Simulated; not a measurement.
# AlO (doublet): the correlation ladder at distance Al1–O2 = 3.497 Å, 6-31G

How much of the correlation energy of AlO (doublet) does each wave-function method recover here?

The runs use an electronic-structure code, Gaussian basis; 6-31G, core rule «outside noble gas», up to 6 orbitals frozen.

The runs, in order: UHF; CCSD(T) on ROHF; CCSD(T) on UHF; BCCD(T) on ROHF; CISD; CCSDT(Q) on ROHF; CCSDT(Q) on UHF; CISDTQ; CCSDTQ on ROHF; CCSDTQ on UHF; CASSCF and MRCISD+Q, 3 electrons in 3 orbitals; CASSCF and NEVPT2, 3 electrons in 3 orbitals; CASSCF and MRCISD+Q, 9 electrons in 8 orbitals; CASSCF and NEVPT2, 9 electrons in 8 orbitals; Full CI.

33 further runs of the same task are left out: 13 for a known fault of the program, 15 that didn't finish, 5 set aside as unsound or not needed.

## (1) The geometry

The geometry derives from a PBE0/def2-TZVP stationary point (not a proven minimum). One bond is set to the value named and the two fragments are kept rigid.

2 atoms, charge 0, spin multiplicity 2.

Atoms are counted from 1 here; the program's logs count them from 0.

No contacts short enough for the rule that draws bonds.

In the tables R marks a restricted open-shell determinant and U an unrestricted one; 'pair' is the active space of 3 electrons in 3 orbitals; 'valence' is the active space of 9 electrons in 8 orbitals; energies count from the table's Hartree-Fock row.

## (2) UHF

The input, in.yaml:

```yaml
crystal:
  periodic: [false, false, false]
  atoms:
    - {symbol: Al, position_ang: [0.000000, 0.000000, 0.000000]}
    - {symbol: O, position_ang: [0.000000, 0.000000, 3.497000]}
basis:
  gaussian: {orbitals: 6-31G}
magnetization: {spin_polarized: true, initial_magnetization: 1}
hamiltonian: {xc: hf}
output: {orbitals: {seedname: orbitals}}
```

Run with:

```
$ dft run in.yaml --threads 1 --pin off --events-out ev --progress --plain --max-ram 2393MiB
```

The log of the run:

```text
Functional definition: HF
  name "HF"
  cite "Fock, Z. Phys. 61, 126 (1930) doi:10.1007/BF01340294"
  parent pbe
  exchange = exact_x
  correlation = 0
213 factors; integrals over basis functions are off by at most 3.0e-4 eV
mean field evaluation 1: about -8607.4806 eV, gradient 3.0e1 eV
mean field evaluation 2: about -8607.4818 eV, gradient 3.0e1 eV
mean field evaluation 4: about -8612.4548 eV, gradient 1.2e1 eV
mean field evaluation 8: about -8613.4548 eV, gradient 4.8e-1 eV
mean field evaluation 16: about -8615.6088 eV, gradient 3.1e0 eV
mean field evaluation 32: about -8616.0782 eV, gradient 4.3e-1 eV
mean field evaluation 64: about -8615.8191 eV, gradient 3.7e0 eV
mean field evaluation 96: about -8616.0804 eV, gradient 5.2e-2 eV
mean field evaluation 128: about -8612.9684 eV, gradient 1.7e1 eV
mean field evaluation 160: about -8615.8744 eV, gradient 3.9e0 eV
mean field evaluation 192: about -8614.8446 eV, gradient 2.3e0 eV
mean field evaluation 224: about -8615.8422 eV, gradient 2.3e-1 eV
mean field evaluation 256: about -8614.8751 eV, gradient 1.3e0 eV
mean field evaluation 288: about -8615.8740 eV, gradient 2.3e-1 eV
mean field evaluation 320: about -8613.5112 eV, gradient 1.4e-2 eV
mean field -8616.10492999 eV, -316.6360159714 hartree, gradient 4.1e-6 eV, S^2 1.750546; 12 other end points of the search recorded, 0 dependent functions left out
reference -8616.10492999 eV, -316.6360159714 hartree; 11, 10 occupied and 11, 12 virtual orbitals, 213 factors
Total energy: -8616.10492999 eV, -316.6360159714 hartree
```

It took 0.75 s on 1 thread of Arm Neoverse V1, shared host.

From the report: ⟨S²⟩ of the determinant 1.751 (pure doublet: 0.75). The determinant is far from a pure spin state, so its energy mixes those of several spin states (harmless only where they are near-degenerate, as at dissociation).

## (3) CCSD(T) on ROHF

The input, in.yaml:

```yaml
crystal:
  periodic: [false, false, false]
  atoms:
    - {symbol: Al, position_ang: [0.000000, 0.000000, 0.000000]}
    - {symbol: O, position_ang: [0.000000, 0.000000, 3.497000]}
basis:
  gaussian: {orbitals: 6-31G}
magnetization: {spin_polarized: false, initial_magnetization: 1}
correlation: {method: ccsd_t, electrons: outside_noble_gas}
```

The command is unchanged.

The log of the run (excerpt; [...] marks lines left out):

```text
Functional definition: HF
  name "HF"
  cite "Fock, Z. Phys. 61, 126 (1930) doi:10.1007/BF01340294"
  parent pbe
[...]
213 factors; integrals over basis functions are off by at most 3.0e-4 eV
[...]
mean field -8614.07388063 eV, -316.5613762840 hartree, gradient 1.2e-6 eV, S^2 0.750000; 20 other end points of the search recorded, 0 dependent functions left out
[...]
determinant -8614.07388063 eV, -316.5613762840 hartree, with singles and doubles -8618.51502385 eV, -316.7245852873 hartree
determinant -8613.39767616 eV, -316.5365262282 hartree, with singles and doubles -8617.44150972 eV, -316.6851343706 hartree
determinant -8612.74484199 eV, -316.5125350149 hartree, with singles and doubles -8615.77997334 eV, -316.6240740347 hartree
determinant -8612.67868388 eV, -316.5101037493 hartree, with singles and doubles -8615.93967445 eV, -316.6299429423 hartree
[...]
determinant -8612.44035198 eV, -316.5013452134 hartree, with singles and doubles -8618.63206998 eV, -316.7288866533 hartree
determinant -8612.44035198 eV, -316.5013452134 hartree, with singles and doubles -8618.65523843 eV, -316.7297380779 hartree
determinant -8614.07388063 eV, -316.5613762840 hartree, with singles and doubles -8618.62727245 eV, -316.7287103472 hartree
unrestricted determinant -8616.10492999 eV, -316.6360159714 hartree, S^2 1.7505
6 core orbitals not correlated: weight in the atoms' cores, before any rotation towards them, 1.000 or more for the frozen orbitals, at most 0.000 for the correlated occupied ones
reference -8614.07388063 eV, -316.5613762840 hartree; 5, 4 occupied and 11, 12 virtual orbitals, 213 factors
second order -3.58834230 eV of doubles, -0.01708951 eV of singles
cycle   1  -4.55338983 eV  change    2.0e-6 eV  update   5.7e-6
[...]
cycle   4  -4.55339909 eV  change   -2.3e-6 eV  update   1.9e-6
perturbative correction -0.24727140 eV, -0.0090870565 hartree
Total energy: -8618.87455112 eV, -316.7377976708 hartree
```

It took 3.4 s on 1 thread of Arm Neoverse V1, shared host.

From the report: correlation -4.8007 eV; T1 0.149; largest double amplitude 0.29.

## (4) CCSD(T) on UHF

Changes to in.yaml since step 3:

```diff
@@ -7,3 +7,3 @@
   gaussian: {orbitals: 6-31G}
-magnetization: {spin_polarized: false, initial_magnetization: 1}
+magnetization: {spin_polarized: true, initial_magnetization: 1}
 correlation: {method: ccsd_t, electrons: outside_noble_gas}
```

Launched as before.

The log of the run (excerpt; [...] marks lines left out):

```text
Functional definition: HF
  name "HF"
  cite "Fock, Z. Phys. 61, 126 (1930) doi:10.1007/BF01340294"
  parent pbe
[...]
213 factors; integrals over basis functions are off by at most 3.0e-4 eV
[...]
mean field -8616.10492999 eV, -316.6360159714 hartree, gradient 8.6e-9 eV, S^2 1.750546; 36 other end points of the search recorded, 0 dependent functions left out
determinant -8616.10492999 eV, -316.6360159714 hartree, with singles and doubles -8618.52294516 eV, -316.7248763901 hartree
determinant -8616.09639198 eV, -316.6357022052 hartree, with singles and doubles -8618.67186408 eV, -316.7303490593 hartree
determinant -8616.05409289 eV, -316.6341477425 hartree, with singles and doubles -8618.45637647 eV, -316.7224300357 hartree
determinant -8616.02282830 eV, -316.6329987900 hartree, with singles and doubles -8618.40553495 eV, -316.7205616442 hartree
[...]
determinant -8615.84332329 eV, -316.6264021024 hartree, with singles and doubles -8618.22607469 eV, -316.7139666015 hartree
determinant -8614.10785825 eV, -316.5626249386 hartree, with singles and doubles -8618.51347663 eV, -316.7245284278 hartree
determinant -8614.05584491 eV, -316.5607134838 hartree, with singles and doubles -8618.58607038 eV, -316.7271961989 hartree
[...]
6 core orbitals not correlated: weight in the atoms' cores, before any rotation towards them, 1.000 or more for the frozen orbitals, at most 0.000 for the correlated occupied ones
reference -8616.09639198 eV, -316.6357022052 hartree; 5, 4 occupied and 11, 12 virtual orbitals, 213 factors
second order -1.89947900 eV of doubles, -0.00000000 eV of singles
cycle   1  -2.64188046 eV  change   -1.3e-6 eV  update   4.1e-6
[...]
cycle   6  -2.64188606 eV  change   -1.7e-6 eV  update   1.1e-6
perturbative correction -0.06159868 eV, -0.0022637099 hartree
Total energy: -8618.79987672 eV, -316.7350534372 hartree
```

Wall time 4.1 s (1 thread of Arm Neoverse V1, shared host).

From the report: ⟨S²⟩ of the determinant 1.700 (pure doublet: 0.75); correlation -2.7035 eV; T1 0.073; largest double amplitude 0.20. The determinant is far from a pure spin state, so its energy mixes those of several spin states (harmless only where they are near-degenerate, as at dissociation).

## (5) BCCD(T) on ROHF

The input, in.yaml:

```yaml
crystal:
  periodic: [false, false, false]
  atoms:
    - {symbol: Al, position_ang: [0.000000, 0.000000, 0.000000]}
    - {symbol: O, position_ang: [0.000000, 0.000000, 3.497000]}
basis:
  gaussian: {orbitals: 6-31G}
magnetization: {spin_polarized: false, initial_magnetization: 1}
correlation: {method: bccd_t, electrons: outside_noble_gas}
```

Launched as before.

The log of the run (excerpt; [...] marks lines left out):

```text
Functional definition: HF
  name "HF"
  cite "Fock, Z. Phys. 61, 126 (1930) doi:10.1007/BF01340294"
  parent pbe
[...]
213 factors; integrals over basis functions are off by at most 3.0e-4 eV
[...]
mean field -8614.07388063 eV, -316.5613762840 hartree, gradient 1.2e-6 eV, S^2 0.750000; 20 other end points of the search recorded, 0 dependent functions left out
[...]
determinant -8614.07388063 eV, -316.5613762840 hartree, with singles and doubles -8618.51502385 eV, -316.7245852873 hartree
determinant -8613.39767616 eV, -316.5365262282 hartree, with singles and doubles -8617.44150972 eV, -316.6851343706 hartree
determinant -8612.74484199 eV, -316.5125350149 hartree, with singles and doubles -8615.77997334 eV, -316.6240740347 hartree
determinant -8612.67868388 eV, -316.5101037493 hartree, with singles and doubles -8615.93967445 eV, -316.6299429423 hartree
[...]
determinant -8612.44035198 eV, -316.5013452134 hartree, with singles and doubles -8618.63206998 eV, -316.7288866533 hartree
determinant -8612.44035198 eV, -316.5013452134 hartree, with singles and doubles -8618.65523843 eV, -316.7297380779 hartree
determinant -8614.07388063 eV, -316.5613762840 hartree, with singles and doubles -8618.62727245 eV, -316.7287103472 hartree
unrestricted determinant -8616.10492999 eV, -316.6360159714 hartree, S^2 1.7505
6 core orbitals not correlated: weight in the atoms' cores, before any rotation towards them, 1.000 or more for the frozen orbitals, at most 0.000 for the correlated occupied ones
reference -8614.07388063 eV, -316.5613762840 hartree; 5, 4 occupied and 11, 12 virtual orbitals, 213 factors
second order -3.58834230 eV of doubles, -0.01708951 eV of singles
cycle   1  -4.35702127 eV  change    2.0e-1 eV  update   1.5e-1
[...]
cycle  37  -4.63522287 eV  change   -5.8e-6 eV  update   1.1e-5
perturbative correction -0.07378221 eV, -0.0027114463 hartree
Total energy: -8618.78288571 eV, -316.7344290290 hartree
```

Run time: 3.9 s. Hardware: 1 thread of Arm Neoverse V1, shared host.

From the report: correlation -4.7090 eV; largest double amplitude 0.17.

## (6) CISD

Changes to in.yaml since step 5:

```diff
@@ -8,2 +8,2 @@
 magnetization: {spin_polarized: false, initial_magnetization: 1}
-correlation: {method: bccd_t, electrons: outside_noble_gas}
+correlation: {active_space: {ras: {orbitals: [4, 1, 11], electrons: 9, max_holes: 2, max_particles: 2}, fixed_orbitals: true}}
```

The command is unchanged.

The log of the run (excerpt; [...] marks lines left out):

```text
Functional definition: HF
  name "HF"
  cite "Fock, Z. Phys. 61, 126 (1930) doi:10.1007/BF01340294"
  parent pbe
[...]
213 factors; integrals over basis functions are off by at most 3.0e-4 eV
[...]
mean field -8614.07388063 eV, -316.5613762840 hartree, gradient 1.2e-6 eV, S^2 0.750000; 19 other end points of the search recorded, 0 dependent functions left out
reference -8614.07388063 eV, -316.5613762840 hartree; 11, 10 occupied and 11, 12 virtual orbitals, 213 factors
state -8618.09159764 eV, -316.7090246610 hartree
Total energy: -8618.09159764 eV, -316.7090246610 hartree
```

Wall time 1.2 s (1 thread of Arm Neoverse V1, shared host).

From the report: 1,524 determinants.

## (7) CCSDT(Q) on ROHF

Changes to in.yaml since step 6:

```diff
@@ -8,2 +8,2 @@
 magnetization: {spin_polarized: false, initial_magnetization: 1}
-correlation: {active_space: {ras: {orbitals: [4, 1, 11], electrons: 9, max_holes: 2, max_particles: 2}, fixed_orbitals: true}}
+correlation: {method: ccsdt_q, electrons: outside_noble_gas}
```

Launched as before.

The log of the run (excerpt; [...] marks lines left out):

```text
Functional definition: HF
  name "HF"
  cite "Fock, Z. Phys. 61, 126 (1930) doi:10.1007/BF01340294"
  parent pbe
[...]
369 factors; integrals over basis functions are off by at most 9.4e-8 eV
[...]
mean field -8614.07391904 eV, -316.5613776958 hartree, gradient 1.1e-6 eV, S^2 0.750000; 20 other end points of the search recorded, 0 dependent functions left out
[...]
determinant -8614.07391904 eV, -316.5613776958 hartree, with singles and doubles -8618.51512708 eV, -316.7245890807 hartree
determinant -8613.39773243 eV, -316.5365282960 hartree, with singles and doubles -8617.44162886 eV, -316.6851387489 hartree
determinant -8612.74493779 eV, -316.5125385354 hartree, with singles and doubles -8615.78010942 eV, -316.6240790358 hartree
determinant -8612.67878436 eV, -316.5101074418 hartree, with singles and doubles -8615.93976825 eV, -316.6299463895 hartree
[...]
determinant -8612.44039700 eV, -316.5013468681 hartree, with singles and doubles -8618.63216870 eV, -316.7288902808 hartree
determinant -8612.44039700 eV, -316.5013468681 hartree, with singles and doubles -8618.65535011 eV, -316.7297421820 hartree
determinant -8614.07391904 eV, -316.5613776958 hartree, with singles and doubles -8618.62739093 eV, -316.7287147011 hartree
unrestricted determinant -8616.10501947 eV, -316.6360192599 hartree, S^2 1.7505
6 core orbitals not correlated: weight in the atoms' cores, before any rotation towards them, 1.000 or more for the frozen orbitals, at most 0.000 for the correlated occupied ones
reference -8614.07391904 eV, -316.5613776958 hartree; 5, 4 occupied and 11, 12 virtual orbitals, 369 factors
second order -3.58843497 eV of doubles, -0.01708858 eV of singles
cycle   1  -3.64095213 eV  change   -3.3e-2 eV  update   2.5e-1
[...]
cycle  15  -4.77519146 eV  change   -2.3e-7 eV  update   2.0e-7
perturbative correction -0.20305063 eV, -0.0074619730 hartree
Total energy: -8619.05216113 eV, -316.7443247183 hartree
```

Wall time 12 s (1 thread of Arm Neoverse V1, shared host).

From the report: correlation -4.9782 eV; T1 0.134; largest double amplitude 0.39.

## (8) CCSDT(Q) on UHF

Changes to in.yaml since step 7:

```diff
@@ -7,3 +7,3 @@
   gaussian: {orbitals: 6-31G}
-magnetization: {spin_polarized: false, initial_magnetization: 1}
+magnetization: {spin_polarized: true, initial_magnetization: 1}
 correlation: {method: ccsdt_q, electrons: outside_noble_gas}
```

Same command.

The log of the run (excerpt; [...] marks lines left out):

```text
Functional definition: HF
  name "HF"
  cite "Fock, Z. Phys. 61, 126 (1930) doi:10.1007/BF01340294"
  parent pbe
[...]
369 factors; integrals over basis functions are off by at most 9.4e-8 eV
[...]
mean field -8616.10501947 eV, -316.6360192599 hartree, gradient 2.5e-6 eV, S^2 1.750546; 35 other end points of the search recorded, 0 dependent functions left out
determinant -8616.10501947 eV, -316.6360192599 hartree, with singles and doubles -8618.52307612 eV, -316.7248812025 hartree
determinant -8616.09648957 eV, -316.6357057919 hartree, with singles and doubles -8618.67198617 eV, -316.7303535462 hartree
determinant -8616.05415616 eV, -316.6341500675 hartree, with singles and doubles -8618.45648259 eV, -316.7224339354 hartree
determinant -8616.02289575 eV, -316.6330012689 hartree, with singles and doubles -8618.40564405 eV, -316.7205656535 hartree
[...]
determinant -8615.84345070 eV, -316.6264067848 hartree, with singles and doubles -8618.22624731 eV, -316.7139729453 hartree
determinant -8614.10793239 eV, -316.5626276631 hartree, with singles and doubles -8618.51362283 eV, -316.7245338006 hartree
determinant -8614.05588835 eV, -316.5607150799 hartree, with singles and doubles -8618.58619264 eV, -316.7272006920 hartree
6 core orbitals not correlated: weight in the atoms' cores, before any rotation towards them, 1.000 or more for the frozen orbitals, at most 0.000 for the correlated occupied ones
reference -8616.09648957 eV, -316.6357057919 hartree; 5, 4 occupied and 11, 12 virtual orbitals, 369 factors
second order -1.89952867 eV of doubles, -0.00000000 eV of singles
cycle   1  -2.25519917 eV  change   -3.6e-1 eV  update   7.4e-2
[...]
cycle   6  -2.78520179 eV  change    9.2e-8 eV  update   2.6e-7
perturbative correction -0.02968103 eV, -0.0010907578 hartree
Total energy: -8618.91137240 eV, -316.7391508277 hartree
```

Run time: 12 s. Hardware: 1 thread of Arm Neoverse V1, shared host.

From the report: ⟨S²⟩ of the determinant 1.700 (pure doublet: 0.75); correlation -2.8149 eV; T1 0.107; largest double amplitude 0.39. The determinant is far from a pure spin state, so its energy mixes those of several spin states (harmless only where they are near-degenerate, as at dissociation).

## (9) CISDTQ

The input, in.yaml:

```yaml
crystal:
  periodic: [false, false, false]
  atoms:
    - {symbol: Al, position_ang: [0.000000, 0.000000, 0.000000]}
    - {symbol: O, position_ang: [0.000000, 0.000000, 3.497000]}
basis:
  gaussian: {orbitals: 6-31G}
magnetization: {spin_polarized: false, initial_magnetization: 1}
correlation: {active_space: {ras: {orbitals: [4, 1, 11], electrons: 9, max_holes: 4, max_particles: 4}, fixed_orbitals: true}}
```

Same command.

The log of the run (excerpt; [...] marks lines left out):

```text
Functional definition: HF
  name "HF"
  cite "Fock, Z. Phys. 61, 126 (1930) doi:10.1007/BF01340294"
  parent pbe
[...]
213 factors; integrals over basis functions are off by at most 3.0e-4 eV
[...]
mean field -8614.07388063 eV, -316.5613762840 hartree, gradient 1.2e-6 eV, S^2 0.750000; 19 other end points of the search recorded, 0 dependent functions left out
reference -8614.07388063 eV, -316.5613762840 hartree; 11, 10 occupied and 11, 12 virtual orbitals, 213 factors
state -8618.85361564 eV, -316.7370283061 hartree
Total energy: -8618.85361564 eV, -316.7370283061 hartree
```

Wall time 10 s (1 thread of Arm Neoverse V1, shared host).

From the report: 130,736 determinants.

## (10) CCSDTQ on ROHF

Changes to in.yaml since step 9:

```diff
@@ -8,2 +8,2 @@
 magnetization: {spin_polarized: false, initial_magnetization: 1}
-correlation: {active_space: {ras: {orbitals: [4, 1, 11], electrons: 9, max_holes: 4, max_particles: 4}, fixed_orbitals: true}}
+correlation: {method: ccsdtq, electrons: outside_noble_gas}
```

The command is unchanged.

The log of the run (excerpt; [...] marks lines left out):

```text
Functional definition: HF
  name "HF"
  cite "Fock, Z. Phys. 61, 126 (1930) doi:10.1007/BF01340294"
  parent pbe
[...]
369 factors; integrals over basis functions are off by at most 9.4e-8 eV
[...]
mean field -8614.07391904 eV, -316.5613776958 hartree, gradient 1.1e-6 eV, S^2 0.750000; 20 other end points of the search recorded, 0 dependent functions left out
[...]
determinant -8614.07391904 eV, -316.5613776958 hartree, with singles and doubles -8618.51512708 eV, -316.7245890807 hartree
determinant -8613.39773243 eV, -316.5365282960 hartree, with singles and doubles -8617.44162886 eV, -316.6851387489 hartree
determinant -8612.74493779 eV, -316.5125385354 hartree, with singles and doubles -8615.78010942 eV, -316.6240790358 hartree
determinant -8612.67878436 eV, -316.5101074418 hartree, with singles and doubles -8615.93976825 eV, -316.6299463895 hartree
[...]
determinant -8612.44039700 eV, -316.5013468681 hartree, with singles and doubles -8618.63216870 eV, -316.7288902808 hartree
determinant -8612.44039700 eV, -316.5013468681 hartree, with singles and doubles -8618.65535011 eV, -316.7297421820 hartree
determinant -8614.07391904 eV, -316.5613776958 hartree, with singles and doubles -8618.62739093 eV, -316.7287147011 hartree
unrestricted determinant -8616.10501947 eV, -316.6360192599 hartree, S^2 1.7505
6 core orbitals not correlated: weight in the atoms' cores, before any rotation towards them, 1.000 or more for the frozen orbitals, at most 0.000 for the correlated occupied ones
reference -8614.07391904 eV, -316.5613776958 hartree; 5, 4 occupied and 11, 12 virtual orbitals, 369 factors
second order -3.58843497 eV of doubles, -0.01708858 eV of singles
cycle   1  -3.64095213 eV  change   -3.3e-2 eV  update   2.5e-1
[...]
cycle  40  -4.82666792 eV  change   -9.4e-8 eV  update   8.4e-7
Total energy: -8618.90058697 eV, -316.7387544704 hartree
```

Wall time 1.8 min (1 thread of Arm Neoverse V1, shared host); peak memory 0.29 GiB.

From the report: correlation -4.8267 eV; T1 0.141; largest double amplitude 0.37.

(Part 1 of 2 ends here.)
